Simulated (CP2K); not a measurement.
# NCO (nco radical): UB3LYP/6-31G(d) (spherical functions)

Aim: the vertical ionisation energy of NCO (nco radical) at UB3LYP/6-31G* (spherical functions), from 2 runs. 

Program for the calculation: CP2K 2026.2.

1 further run of the same task is left out (it didn't finish).

**What was measured.**

From NIST CCCBDB, for the gas: dipole moment 0.64 D.

The results are compared with them further down.

**1. The structure to begin with**

NCO has 3 atoms, charge 0, and is taken as a doublet. As SMILES, `[N]=C=O`. Geometry: relaxed at PBE0-D4/def2-TZVP.

Bond lengths: N1–C2 1.222 Å, C2–O3 1.171 Å. Angles: N1–C2–O3 180.0°.

**2. A single-point energy at UB3LYP/6-31G(d) (spherical functions)**

qs.inp

```
&FORCE_EVAL
 METHOD QUICKSTEP
 &DFT
  BASIS_SET_FILE_NAME ./6_31gs.basis
  POTENTIAL_FILE_NAME POTENTIAL
  MULTIPLICITY 2
  UNRESTRICTED_KOHN_SHAM T
  &QS
   METHOD GAPW
   EPS_DEFAULT 1.0E-10
  &END QS
  &MGRID
   CUTOFF 280
   REL_CUTOFF 50
   NGRIDS 4
  &END MGRID
  &POISSON
   PERIODIC NONE
   POISSON_SOLVER MULTIPOLE
  &END POISSON
  &SCF
   SCF_GUESS ATOMIC
   EPS_SCF 1.0E-06
   MAX_SCF 80
   ADDED_MOS 3
   LEVEL_SHIFT 0.3
   &DIAGONALIZATION
    ALGORITHM STANDARD
   &END DIAGONALIZATION
   &MIXING
    METHOD DIRECT_P_MIXING
    ALPHA 0.4
   &END MIXING
  &END SCF
  &XC
   &XC_FUNCTIONAL
    &HYB_GGA_XC_B3LYP
    &END HYB_GGA_XC_B3LYP
   &END XC_FUNCTIONAL
   &HF
    FRACTION 0.2
    &SCREENING
     EPS_SCHWARZ 1.0E-10
    &END SCREENING
    &MEMORY
     MAX_MEMORY 1050
    &END MEMORY
   &END HF
  &END XC
  &PRINT
   &MOMENTS
    PERIODIC F
    REFERENCE COM
    MAX_MOMENT 1
   &END MOMENTS
   &MO ON
    ENERGIES T
    OCCUPATION_NUMBERS T
    NDIGITS 6
    &EACH
     QS_SCF 0
    &END EACH
    ADD_LAST NUMERIC
   &END MO
   &LOWDIN ON
   &END LOWDIN
   &HIRSHFELD OFF
   &END HIRSHFELD
  &END PRINT
 &END DFT
 &SUBSYS
  &CELL
   ABC 8.9 7.8 8.2
   PERIODIC NONE
  &END CELL
  &COORD
   N      0.968200     0.423100     0.579200
   C     -0.013800    -0.006000    -0.008300
   O     -0.954400    -0.417100    -0.571000
  &END COORD
  &TOPOLOGY
   &CENTER_COORDINATES
   &END CENTER_COORDINATES
  &END TOPOLOGY
  &KIND N
   BASIS_SET 6-31Gs
   POTENTIAL ALL
   LEBEDEV_GRID 194
   RADIAL_GRID 100
  &END KIND
  &KIND C
   BASIS_SET 6-31Gs
   POTENTIAL ALL
   LEBEDEV_GRID 194
   RADIAL_GRID 100
  &END KIND
  &KIND O
   BASIS_SET 6-31Gs
   POTENTIAL ALL
   LEBEDEV_GRID 194
   RADIAL_GRID 100
  &END KIND
 &END SUBSYS
&END FORCE_EVAL

&GLOBAL
 PROJECT_NAME qs
 RUN_TYPE ENERGY
 PRINT_LEVEL MEDIUM
&END GLOBAL
```

Run with:

```bash
$ OMP_NUM_THREADS=1 cp2k.psmp -i qs.inp > qs.out 2>&1
```

The program printed:

```text
CP2K| version string:                                       CP2K version 2026.2
[...]
 GLOBAL| Method name                                                        CP2K
[...]
 GLOBAL| Run type                                                         ENERGY
[...]
 DFT| Spin unrestricted (spin-polarized) Kohn-Sham calculation               UKS
 DFT| Multiplicity                                                             2
[...]
 DFT| Charge                                                                   0
[...]
 FUNCTIONAL| HYB_GGA_XC_B3LYP:
[...]
 QS| Method:                                                                GAPW
[...]
 QS| Density cutoff [a.u.]:                                                140.0
[...]
 QS| Relative density cutoff [a.u.]:                                        25.0
[...]
                             - Atoms:                                          3
[...]
                             - Spherical basis functions:                     42
[...]
 Number of electrons:                                                         11
[...]
     1 P_Mix/Diag. 0.40E+00    2.5     0.34336485      -168.5312482408 -1.69E+02
[...]
    25 DIIS/Diag.  0.24E-05    1.2     0.00000076      -167.9967457234 -3.24E-11
  *** SCF run converged in    25 steps ***
[...]
  Overlap energy of the core charge distribution:               0.00001132195783
  Self energy of the core charge distribution:               -149.82244359010437
  Core Hamiltonian energy:                                    -21.40762045179817
  Hartree energy:                                              32.02207241213844
  Exchange-correlation energy:                                 -6.44915364978254
  Hartree-Fock Exchange energy:                                -3.98450158244367
[...]
  Ideal and single determinant S**2 :                    0.750000       0.761915
[...]
                     Mulliken Population Analysis
 #  Atom  Element  Kind  Atomic population (alpha,beta) Net charge  Spin moment
       1     N        1         4.000873     3.269299    -0.270172     0.731574
       2     C        2         2.696751     2.788393     0.514857    -0.091642
       3     O        3         4.302376     3.942308    -0.244684     0.360068
 # Total charge and spin       11.000000    10.000000    -0.000000     1.000000
[...]
  Dipole moment [Debye]
    X= -0.6127687E+00 Y= -0.2687312E+00 Z= -0.3672477E+00  Total=      0.7632645
 ENERGY| Total FORCE_EVAL ( QS ) energy [hartree]           -167.996745723375170
[...]
```

It took 34 s on 1 thread of AMD EPYC 7R43 (Zen 3), shared host; peak memory 0.51 GiB.

**3. The singlet cation**

run.inp

```
&FORCE_EVAL
   METHOD QUICKSTEP
   &DFT
      BASIS_SET_FILE_NAME ./6_31gs.basis
      POTENTIAL_FILE_NAME POTENTIAL
      CHARGE 1
      &QS
         METHOD GAPW
         EPS_DEFAULT 1.0E-10
      &END QS
      &MGRID
         CUTOFF 280
         REL_CUTOFF 50
         NGRIDS 4
      &END MGRID
      &POISSON
         PERIODIC NONE
         POISSON_SOLVER MULTIPOLE
      &END POISSON
      &SCF
         SCF_GUESS ATOMIC
         EPS_SCF 1.0E-05
         MAX_SCF 40
         &OT
            MINIMIZER DIIS
            PRECONDITIONER FULL_ALL
         &END OT
         &OUTER_SCF
            EPS_SCF 1.0E-05
            MAX_SCF 5
         &END OUTER_SCF
      &END SCF
      &XC
         &XC_FUNCTIONAL
            &HYB_GGA_XC_B3LYP
            &END HYB_GGA_XC_B3LYP
         &END XC_FUNCTIONAL
         &HF
            FRACTION 0.2
            &SCREENING
               EPS_SCHWARZ 1.0E-10
            &END SCREENING
            &MEMORY
               MAX_MEMORY 1050
            &END MEMORY
         &END HF
      &END XC
      &PRINT
         &MOMENTS
            PERIODIC F
            REFERENCE COM
            MAX_MOMENT 1
         &END MOMENTS
         &MO_CUBES
            NLUMO 2
            NHOMO -1
            WRITE_CUBE F
         &END MO_CUBES
         &LOWDIN ON
         &END LOWDIN
         &HIRSHFELD OFF
         &END HIRSHFELD
      &END PRINT
   &END DFT
   &SUBSYS
      &CELL
         ABC 8.9 7.8 8.2
         PERIODIC NONE
      &END CELL
      &COORD
         N      5.411300     4.320100     4.675100
         C      4.429300     3.891000     4.087600
         O      3.488700     3.479900     3.524900
      &END COORD
      &KIND N
         BASIS_SET 6-31Gs
         POTENTIAL ALL
         LEBEDEV_GRID 194
         RADIAL_GRID 100
      &END KIND
      &KIND C
         BASIS_SET 6-31Gs
         POTENTIAL ALL
         LEBEDEV_GRID 194
         RADIAL_GRID 100
      &END KIND
      &KIND O
         BASIS_SET 6-31Gs
         POTENTIAL ALL
         LEBEDEV_GRID 194
         RADIAL_GRID 100
      &END KIND
   &END SUBSYS
&END FORCE_EVAL

&GLOBAL
   PROJECT_NAME run
   RUN_TYPE ENERGY
   PRINT_LEVEL MEDIUM
&END GLOBAL
```

Run with:

```bash
$ OMP_NUM_THREADS=1 cp2k.psmp run.inp > run.out
```

The program printed:

```text
CP2K| version string:                                       CP2K version 2026.2
[...]
 GLOBAL| Method name                                                        CP2K
[...]
 GLOBAL| Run type                                                         ENERGY
[...]
 DFT| Spin restricted Kohn-Sham (RKS) calculation                            RKS
 DFT| Multiplicity                                                             1
[...]
 DFT| Charge                                                                   1
[...]
 FUNCTIONAL| HYB_GGA_XC_B3LYP:
[...]
 QS| Method:                                                                GAPW
[...]
 QS| Density cutoff [a.u.]:                                                140.0
[...]
 QS| Relative density cutoff [a.u.]:                                        25.0
[...]
                             - Atoms:                                          3
[...]
                             - Spherical basis functions:                     42
[...]
 Number of electrons:                                                         20
[...]
     1 OT DIIS     0.15E+00    2.0     1.28531862      -143.5978400406 -1.44E+02
[...]
    36 OT DIIS     0.15E+00    0.7     0.00000537      -167.5028968217 -2.52E-05
  *** SCF run converged in    36 steps ***
[...]
  Overlap energy of the core charge distribution:               0.00001132195783
  Self energy of the core charge distribution:               -149.82244359010437
  Core Hamiltonian energy:                                    -22.02639797514480
  Hartree energy:                                              32.70733239305607
  Exchange-correlation energy:                                 -6.11032537022212
  Hartree-Fock Exchange energy:                                -3.89942259986729
[...]
                     Mulliken Population Analysis
 #  Atom  Element  Kind  Atomic population                           Net charge
       1     N        1          6.864254                              0.135746
       2     C        2          5.194523                              0.805477
       3     O        3          7.941223                              0.058777
 # Total charge                             20.000000                  1.000000
[...]
  Dipole moment [Debye]
    X=  0.3931997E+00 Y=  0.1707567E+00 Z=  0.2339956E+00  Total=      0.4883829
[...]
 HOMO - LUMO gap [eV] :    1.690352
 ENERGY| Total FORCE_EVAL ( QS ) energy [hartree]           -167.502896821707026
[...]
```

Run time: 83 s. Hardware: 1 thread of AMD EPYC 7R43 (Zen 3), shared host; peak memory 0.43 GiB.

**4. Outcome**

Level: UB3LYP/6-31G* (spherical functions).

| quantity | value |
| --- | --- |
| doublet NCO: total energy | -167.99675 Eh |
| doublet NCO: dipole moment | 0.76 D |
| doublet NCO: HOMO energy (highest over α and β) | -8.51 eV |
| doublet NCO: LUMO energy (lowest over α and β) | -5.92 eV |
| doublet NCO: ⟨S²⟩ | 0.762 |
| singlet cation: total energy | -167.50290 Eh |
| singlet cation: HOMO energy | -18.72 eV |
| singlet cation: LUMO energy | -17.03 eV |
| singlet cation: HOMO–LUMO gap | 1.69 eV |
| vertical ionisation energy (to the singlet cation) | 13.438 eV |

In words: The vertical ionisation energy comes to 13.44 eV (310 kcal/mol). Only the singlet of the ionised species was computed; a triplet could lie lower. At UB3LYP/6-31G*: The measured dipole moment is 0.64 D (NIST CCCBDB); the computed value is 0.12 D (19 %) too high.
